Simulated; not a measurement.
# AlBH (quartet): SPW92, PBE, BLYP over a scan of the distance B1–Al2, 6-31G, part 2 of 3

Gaussian basis; 6-31G, all electrons in the functionals.

### Step 13. PBE, 1.569 Å

Input file in.yaml:

```yaml
crystal:
  periodic: [false, false, false]
  atoms:
    - {symbol: B, position_ang: [0.000000, 0.000000, 0.127967]}
    - {symbol: Al, position_ang: [0.000000, 0.000000, -1.441033]}
    - {symbol: H, position_ang: [0.000000, 0.000000, 1.313067]}
basis:
  gaussian: {orbitals: 6-31G}
magnetization: {spin_polarized: true, initial_magnetization: 3}
hamiltonian: {xc: {name: PBE}}
output: {orbitals: {seedname: orbitals}}
```

The run is started by

```
$ dft run in.yaml --threads 1 --pin off --events-out ev --progress --plain --max-ram 2393MiB
```

Log (excerpt; [...] marks lines left out):

```text
Functional definition: PBE
  name "PBE"
  cite "Perdew, Burke & Ernzerhof, Phys. Rev. Lett. 77, 3865 (1996) doi:10.1103/PhysRevLett.77.3865"
  parent pbe
[...]
296 factors; integrals over basis functions are off by at most 2.2e-4 eV
[...]
mean field -7277.35970185 eV, -267.4380362713 hartree, gradient 2.4e-5 eV, S^2 3.752513; 0 other end points of the search recorded, 0 dependent functions left out
reference -7277.35973511 eV, -267.4380374938 hartree; 11, 8 occupied and 13, 16 virtual orbitals, 296 factors
Total energy: -7277.35973511 eV, -267.4380374938 hartree
```

Run time: 0.6 s. Hardware: 1 thread of Arm Neoverse V1, shared host.

From the report: ⟨S²⟩ of the determinant 3.753 (pure quartet: 3.75).

### Step 14. PBE, 1.782 Å

Input file in.yaml:

```yaml
crystal:
  periodic: [false, false, false]
  atoms:
    - {symbol: B, position_ang: [0.000000, 0.000000, 0.198967]}
    - {symbol: Al, position_ang: [0.000000, 0.000000, -1.583033]}
    - {symbol: H, position_ang: [0.000000, 0.000000, 1.384067]}
basis:
  gaussian: {orbitals: 6-31G}
magnetization: {spin_polarized: true, initial_magnetization: 3}
hamiltonian: {xc: {name: PBE}}
output: {orbitals: {seedname: orbitals}}
```

The command is unchanged.

Log (excerpt; [...] marks lines left out):

```text
Functional definition: PBE
  name "PBE"
  cite "Perdew, Burke & Ernzerhof, Phys. Rev. Lett. 77, 3865 (1996) doi:10.1103/PhysRevLett.77.3865"
  parent pbe
[...]
296 factors; integrals over basis functions are off by at most 2.4e-4 eV
[...]
mean field -7279.29470889 eV, -267.5091464684 hartree, gradient 4.4e-5 eV, S^2 3.752770; 0 other end points of the search recorded, 0 dependent functions left out
reference -7279.29474241 eV, -267.5091477004 hartree; 11, 8 occupied and 13, 16 virtual orbitals, 296 factors
Total energy: -7279.29474241 eV, -267.5091477004 hartree
```

It took 0.61 s on 1 thread of Arm Neoverse V1, shared host.

From the report: ⟨S²⟩ of the determinant 3.753 (pure quartet: 3.75).

### Step 15. PBE, 1.941 Å

Input file in.yaml:

```yaml
crystal:
  periodic: [false, false, false]
  atoms:
    - {symbol: B, position_ang: [0.000000, 0.000000, 0.251900]}
    - {symbol: Al, position_ang: [0.000000, 0.000000, -1.688900]}
    - {symbol: H, position_ang: [0.000000, 0.000000, 1.437000]}
basis:
  gaussian: {orbitals: 6-31G}
magnetization: {spin_polarized: true, initial_magnetization: 3}
hamiltonian: {xc: {name: PBE}}
output: {orbitals: {seedname: orbitals}}
```

Launched as before.

Log (excerpt; [...] marks lines left out):

```text
Functional definition: PBE
  name "PBE"
  cite "Perdew, Burke & Ernzerhof, Phys. Rev. Lett. 77, 3865 (1996) doi:10.1103/PhysRevLett.77.3865"
  parent pbe
[...]
296 factors; integrals over basis functions are off by at most 2.5e-4 eV
[...]
mean field -7279.68171040 eV, -267.5233685118 hartree, gradient 7.9e-5 eV, S^2 3.753239; 0 other end points of the search recorded, 0 dependent functions left out
reference -7279.68174363 eV, -267.5233697327 hartree; 11, 8 occupied and 13, 16 virtual orbitals, 296 factors
Total energy: -7279.68174363 eV, -267.5233697327 hartree
```

Wall time 0.61 s (1 thread of Arm Neoverse V1, shared host).

From the report: ⟨S²⟩ of the determinant 3.753 (pure quartet: 3.75).

### Step 16. PBE, 2.171 Å

Input file in.yaml:

```yaml
crystal:
  periodic: [false, false, false]
  atoms:
    - {symbol: B, position_ang: [0.000000, 0.000000, 0.328633]}
    - {symbol: Al, position_ang: [0.000000, 0.000000, -1.842367]}
    - {symbol: H, position_ang: [0.000000, 0.000000, 1.513733]}
basis:
  gaussian: {orbitals: 6-31G}
magnetization: {spin_polarized: true, initial_magnetization: 3}
hamiltonian: {xc: {name: PBE}}
output: {orbitals: {seedname: orbitals}}
```

The command is unchanged.

Log (excerpt; [...] marks lines left out):

```text
Functional definition: PBE
  name "PBE"
  cite "Perdew, Burke & Ernzerhof, Phys. Rev. Lett. 77, 3865 (1996) doi:10.1103/PhysRevLett.77.3865"
  parent pbe
[...]
296 factors; integrals over basis functions are off by at most 2.5e-4 eV
[...]
mean field -7279.48386956 eV, -267.5160979951 hartree, gradient 1.5e-5 eV, S^2 3.754757; 0 other end points of the search recorded, 0 dependent functions left out
reference -7279.48390214 eV, -267.5160991921 hartree; 11, 8 occupied and 13, 16 virtual orbitals, 296 factors
Total energy: -7279.48390214 eV, -267.5160991921 hartree
```

Run time: 0.66 s. Hardware: 1 thread of Arm Neoverse V1, shared host.

From the report: ⟨S²⟩ of the determinant 3.755 (pure quartet: 3.75).

From 1.941 Å: +19.1 kJ/mol.

### Step 17. PBE, 2.321 Å

Input file in.yaml:

```yaml
crystal:
  periodic: [false, false, false]
  atoms:
    - {symbol: B, position_ang: [0.000000, 0.000000, 0.378633]}
    - {symbol: Al, position_ang: [0.000000, 0.000000, -1.942367]}
    - {symbol: H, position_ang: [0.000000, 0.000000, 1.563733]}
basis:
  gaussian: {orbitals: 6-31G}
magnetization: {spin_polarized: true, initial_magnetization: 3}
hamiltonian: {xc: {name: PBE}}
output: {orbitals: {seedname: orbitals}}
```

The command is unchanged.

Log (excerpt; [...] marks lines left out):

```text
Functional definition: PBE
  name "PBE"
  cite "Perdew, Burke & Ernzerhof, Phys. Rev. Lett. 77, 3865 (1996) doi:10.1103/PhysRevLett.77.3865"
  parent pbe
[...]
296 factors; integrals over basis functions are off by at most 2.5e-4 eV
[...]
mean field -7279.13690020 eV, -267.5033471063 hartree, gradient 4.5e-5 eV, S^2 3.756498; 0 other end points of the search recorded, 0 dependent functions left out
reference -7279.13693234 eV, -267.5033482871 hartree; 11, 8 occupied and 13, 16 virtual orbitals, 296 factors
Total energy: -7279.13693234 eV, -267.5033482871 hartree
```

It took 0.6 s on 1 thread of Arm Neoverse V1, shared host.

From the report: ⟨S²⟩ of the determinant 3.756 (pure quartet: 3.75).

From 1.941 Å: +52.6 kJ/mol.

### Step 18. PBE, 2.720 Å

Input file in.yaml:

```yaml
crystal:
  periodic: [false, false, false]
  atoms:
    - {symbol: B, position_ang: [0.000000, 0.000000, 0.511633]}
    - {symbol: Al, position_ang: [0.000000, 0.000000, -2.208367]}
    - {symbol: H, position_ang: [0.000000, 0.000000, 1.696733]}
basis:
  gaussian: {orbitals: 6-31G}
magnetization: {spin_polarized: true, initial_magnetization: 3}
hamiltonian: {xc: {name: PBE}}
output: {orbitals: {seedname: orbitals}}
```

Launched as before.

Log (excerpt; [...] marks lines left out):

```text
Functional definition: PBE
  name "PBE"
  cite "Perdew, Burke & Ernzerhof, Phys. Rev. Lett. 77, 3865 (1996) doi:10.1103/PhysRevLett.77.3865"
  parent pbe
[...]
296 factors; integrals over basis functions are off by at most 2.5e-4 eV
[...]
mean field -7278.10853909 eV, -267.4655555325 hartree, gradient 3.6e-5 eV, S^2 3.760503; 5 other end points of the search recorded, 0 dependent functions left out
reference -7278.10857067 eV, -267.4655566929 hartree; 11, 8 occupied and 13, 16 virtual orbitals, 296 factors
Total energy: -7278.10857067 eV, -267.4655566929 hartree
```

Wall time 2.4 s (1 thread of Arm Neoverse V1, shared host).

From the report: ⟨S²⟩ of the determinant 3.761 (pure quartet: 3.75).

From 1.941 Å: +151.8 kJ/mol.

### Step 19. PBE, 3.141 Å

Input file in.yaml:

```yaml
crystal:
  periodic: [false, false, false]
  atoms:
    - {symbol: B, position_ang: [0.000000, 0.000000, 0.651967]}
    - {symbol: Al, position_ang: [0.000000, 0.000000, -2.489033]}
    - {symbol: H, position_ang: [0.000000, 0.000000, 1.837067]}
basis:
  gaussian: {orbitals: 6-31G}
magnetization: {spin_polarized: true, initial_magnetization: 3}
hamiltonian: {xc: {name: PBE}}
output: {orbitals: {seedname: orbitals}}
```

Same command.

Log (excerpt; [...] marks lines left out):

```text
Functional definition: PBE
  name "PBE"
  cite "Perdew, Burke & Ernzerhof, Phys. Rev. Lett. 77, 3865 (1996) doi:10.1103/PhysRevLett.77.3865"
  parent pbe
[...]
296 factors; integrals over basis functions are off by at most 2.6e-4 eV
[...]
mean field -7277.32025763 eV, -267.4365867232 hartree, gradient 1.3e-5 eV, S^2 3.756424; 6 other end points of the search recorded, 0 dependent functions left out
reference -7277.32028931 eV, -267.4365878874 hartree; 11, 8 occupied and 13, 16 virtual orbitals, 296 factors
Total energy: -7277.32028931 eV, -267.4365878874 hartree
```

Run time: 2.4 s. Hardware: 1 thread of Arm Neoverse V1, shared host.

From the report: ⟨S²⟩ of the determinant 3.756 (pure quartet: 3.75).

From 1.941 Å: +227.8 kJ/mol.

### Step 20. PBE, 3.529 Å

Input file in.yaml:

```yaml
crystal:
  periodic: [false, false, false]
  atoms:
    - {symbol: B, position_ang: [0.000000, 0.000000, 0.781300]}
    - {symbol: Al, position_ang: [0.000000, 0.000000, -2.747700]}
    - {symbol: H, position_ang: [0.000000, 0.000000, 1.966400]}
basis:
  gaussian: {orbitals: 6-31G}
magnetization: {spin_polarized: true, initial_magnetization: 3}
hamiltonian: {xc: {name: PBE}}
output: {orbitals: {seedname: orbitals}}
```

The command is unchanged.

Log (excerpt; [...] marks lines left out):

```text
Functional definition: PBE
  name "PBE"
  cite "Perdew, Burke & Ernzerhof, Phys. Rev. Lett. 77, 3865 (1996) doi:10.1103/PhysRevLett.77.3865"
  parent pbe
[...]
296 factors; integrals over basis functions are off by at most 2.6e-4 eV
[...]
mean field -7276.86496800 eV, -267.4198551377 hartree, gradient 1.7e-5 eV, S^2 3.752856; 11 other end points of the search recorded, 0 dependent functions left out
reference -7276.86499980 eV, -267.4198563062 hartree; 11, 8 occupied and 13, 16 virtual orbitals, 296 factors
Total energy: -7276.86499980 eV, -267.4198563062 hartree
```

It took 3.5 s on 1 thread of Arm Neoverse V1, shared host.

From the report: ⟨S²⟩ of the determinant 3.753 (pure quartet: 3.75).

From 1.941 Å: +271.8 kJ/mol.

### Step 21. PBE, 4.184 Å

Input file in.yaml:

```yaml
crystal:
  periodic: [false, false, false]
  atoms:
    - {symbol: B, position_ang: [0.000000, 0.000000, 0.999633]}
    - {symbol: Al, position_ang: [0.000000, 0.000000, -3.184367]}
    - {symbol: H, position_ang: [0.000000, 0.000000, 2.184733]}
basis:
  gaussian: {orbitals: 6-31G}
magnetization: {spin_polarized: true, initial_magnetization: 3}
hamiltonian: {xc: {name: PBE}}
output: {orbitals: {seedname: orbitals}}
```

Launched as before.

Log (excerpt; [...] marks lines left out):

```text
Functional definition: PBE
  name "PBE"
  cite "Perdew, Burke & Ernzerhof, Phys. Rev. Lett. 77, 3865 (1996) doi:10.1103/PhysRevLett.77.3865"
  parent pbe
[...]
296 factors; integrals over basis functions are off by at most 2.6e-4 eV
[...]
mean field -7276.45149077 eV, -267.4046601300 hartree, gradient 1.2e-6 eV, S^2 3.750972; 8 other end points of the search recorded, 0 dependent functions left out
reference -7276.45152557 eV, -267.4046614087 hartree; 11, 8 occupied and 13, 16 virtual orbitals, 296 factors
Total energy: -7276.45152557 eV, -267.4046614087 hartree
```

Wall time 7.5 s (1 thread of Arm Neoverse V1, shared host).

From the report: ⟨S²⟩ of the determinant 3.751 (pure quartet: 3.75).

From 1.941 Å: +311.7 kJ/mol.

### Step 22. PBE, 5.129 Å

Input file in.yaml:

```yaml
crystal:
  periodic: [false, false, false]
  atoms:
    - {symbol: B, position_ang: [0.000000, 0.000000, 1.314633]}
    - {symbol: Al, position_ang: [0.000000, 0.000000, -3.814367]}
    - {symbol: H, position_ang: [0.000000, 0.000000, 2.499733]}
basis:
  gaussian: {orbitals: 6-31G}
magnetization: {spin_polarized: true, initial_magnetization: 3}
hamiltonian: {xc: {name: PBE}}
output: {orbitals: {seedname: orbitals}}
```

The command is unchanged.

Log (excerpt; [...] marks lines left out):

```text
Functional definition: PBE
  name "PBE"
  cite "Perdew, Burke & Ernzerhof, Phys. Rev. Lett. 77, 3865 (1996) doi:10.1103/PhysRevLett.77.3865"
  parent pbe
[...]
296 factors; integrals over basis functions are off by at most 2.6e-4 eV
[...]
mean field -7276.27387587 eV, -267.3981329028 hartree, gradient 9.8e-6 eV, S^2 3.750377; 14 other end points of the search recorded, 0 dependent functions left out
reference -7276.27391359 eV, -267.3981342887 hartree; 11, 8 occupied and 13, 16 virtual orbitals, 296 factors
Total energy: -7276.27391359 eV, -267.3981342887 hartree
```

It took 6.5 s on 1 thread of Arm Neoverse V1, shared host.

From the report: ⟨S²⟩ of the determinant 3.750 (pure quartet: 3.75).

From 1.941 Å: +328.8 kJ/mol.

### Step 23. PBE, 6.508 Å

Input file in.yaml:

```yaml
crystal:
  periodic: [false, false, false]
  atoms:
    - {symbol: B, position_ang: [0.000000, 0.000000, 1.774300]}
    - {symbol: Al, position_ang: [0.000000, 0.000000, -4.733700]}
    - {symbol: H, position_ang: [0.000000, 0.000000, 2.959400]}
basis:
  gaussian: {orbitals: 6-31G}
magnetization: {spin_polarized: true, initial_magnetization: 3}
hamiltonian: {xc: {name: PBE}}
output: {orbitals: {seedname: orbitals}}
```

Launched as before.

Log (excerpt; [...] marks lines left out):

```text
Functional definition: PBE
  name "PBE"
  cite "Perdew, Burke & Ernzerhof, Phys. Rev. Lett. 77, 3865 (1996) doi:10.1103/PhysRevLett.77.3865"
  parent pbe
[...]
296 factors; integrals over basis functions are off by at most 2.6e-4 eV
[...]
mean field -7276.22752868 eV, -267.3964296748 hartree, gradient 4.7e-6 eV, S^2 3.750251; 13 other end points of the search recorded, 0 dependent functions left out
reference -7276.22757007 eV, -267.3964311959 hartree; 11, 8 occupied and 13, 16 virtual orbitals, 296 factors
Total energy: -7276.22757007 eV, -267.3964311959 hartree
```

Wall time 7.5 s (1 thread of Arm Neoverse V1, shared host).

From the report: ⟨S²⟩ of the determinant 3.750 (pure quartet: 3.75).

From 1.941 Å: +333.3 kJ/mol.

### Step 24. BLYP, 1.569 Å

Input file in.yaml:

```yaml
crystal:
  periodic: [false, false, false]
  atoms:
    - {symbol: B, position_ang: [0.000000, 0.000000, 0.127967]}
    - {symbol: Al, position_ang: [0.000000, 0.000000, -1.441033]}
    - {symbol: H, position_ang: [0.000000, 0.000000, 1.313067]}
basis:
  gaussian: {orbitals: 6-31G}
magnetization: {spin_polarized: true, initial_magnetization: 3}
hamiltonian: {xc: {name: BLYP}}
```

Same command.

Log (excerpt; [...] marks lines left out):

```text
Functional definition: BLYP
  name "BLYP"
  cite "Becke, Phys. Rev. A 38, 3098 (1988) doi:10.1103/PhysRevA.38.3098"
  cite "Lee, Yang & Parr, Phys. Rev. B 37, 785 (1988) doi:10.1103/PhysRevB.37.785"
[...]
296 factors; integrals over basis functions are off by at most 2.2e-4 eV
[...]
mean field -7281.89200969 eV, -267.6045955123 hartree, gradient 2.4e-5 eV, S^2 3.752181; 0 other end points of the search recorded, 0 dependent functions left out
reference -7281.89225132 eV, -267.6046043920 hartree; 11, 8 occupied and 13, 16 virtual orbitals, 296 factors
Total energy: -7281.89225132 eV, -267.6046043920 hartree
```

Wall time 0.64 s (1 thread of Arm Neoverse V1, shared host).

From the report: ⟨S²⟩ of the determinant 3.752 (pure quartet: 3.75).

### Step 25. BLYP, 1.782 Å

Input file in.yaml:

```yaml
crystal:
  periodic: [false, false, false]
  atoms:
    - {symbol: B, position_ang: [0.000000, 0.000000, 0.198967]}
    - {symbol: Al, position_ang: [0.000000, 0.000000, -1.583033]}
    - {symbol: H, position_ang: [0.000000, 0.000000, 1.384067]}
basis:
  gaussian: {orbitals: 6-31G}
magnetization: {spin_polarized: true, initial_magnetization: 3}
hamiltonian: {xc: {name: BLYP}}
```

The command is unchanged.

Log (excerpt; [...] marks lines left out):

```text
Functional definition: BLYP
  name "BLYP"
  cite "Becke, Phys. Rev. A 38, 3098 (1988) doi:10.1103/PhysRevA.38.3098"
  cite "Lee, Yang & Parr, Phys. Rev. B 37, 785 (1988) doi:10.1103/PhysRevB.37.785"
[...]
296 factors; integrals over basis functions are off by at most 2.4e-4 eV
[...]
mean field -7283.81236430 eV, -267.6751672425 hartree, gradient 2.7e-5 eV, S^2 3.752418; 0 other end points of the search recorded, 0 dependent functions left out
reference -7283.81260712 eV, -267.6751761661 hartree; 11, 8 occupied and 13, 16 virtual orbitals, 296 factors
Total energy: -7283.81260712 eV, -267.6751761661 hartree
```

It took 0.61 s on 1 thread of Arm Neoverse V1, shared host.

From the report: ⟨S²⟩ of the determinant 3.752 (pure quartet: 3.75).

(Part 2 of 3 ends here.)
